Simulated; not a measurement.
Results of PBE (plane waves, PAW) for hcp Re.

Settings: plane-wave cutoff 520 eV, 30×30×14 k mesh (along the axes of the cell as run), Fermi–Dirac smearing of 0.055 eV (width set automatically), no spin polarisation, scalar-relativistic PAW data made under PBE.

Computed at the level's own relaxed cell.

Elastic tensor (GPa, Voigt notation, ions relaxed):

```
  608.3   266.0   216.8     0.0     0.0     0.0
  266.0   608.3   216.8     0.0     0.0     0.0
  216.8   216.8   663.8     0.0     0.0     0.0
    0.0     0.0     0.0   160.8     0.0     0.0
    0.0     0.0     0.0     0.0   160.8     0.0
    0.0     0.0     0.0     0.0     0.0   171.2
```

Task: Work out the Voigt, Reuss and Hill averages of the bulk and shear moduli, Young's modulus and Poisson's ratio from the printed constants.

Result: K_V = [C11 + C22 + C33 + 2(C12 + C13 + C23)]/9 = [1880.4 + 2 × 699.6]/9 = 364.4 GPa. G_V = [1880.4 − 699.6 + 3 × 492.8]/15 = 177.3 GPa. From the compliances S = C⁻¹, K_R = 364.4 and G_R = 174.7 GPa. Hill means: K = 364.4, G = 176.0 GPa. E = 9KG/(3K + G) = 455 GPa, ν = (3K − 2G)/(6K + 2G) = 0.29, K/G = 2.07.

Measured, for comparison: elastic constant C11 616 GPa, elastic constant C12 273 GPa, elastic constant C44 161 GPa, elastic constant C33 683 GPa (temperature not stated, no zero-point or thermal correction; as tabulated in Mehl and Papaconstantopoulos (1996), arXiv:mtrl-th/9602003). Computed less measured: elastic constant C11 -1 %, elastic constant C12 -2.6 %, elastic constant C44 about 0 %, elastic constant C33 -2.8 %.

Spin–orbit coupling is not included.

Computed values are for the static lattice.

The program is an electronic-structure code.
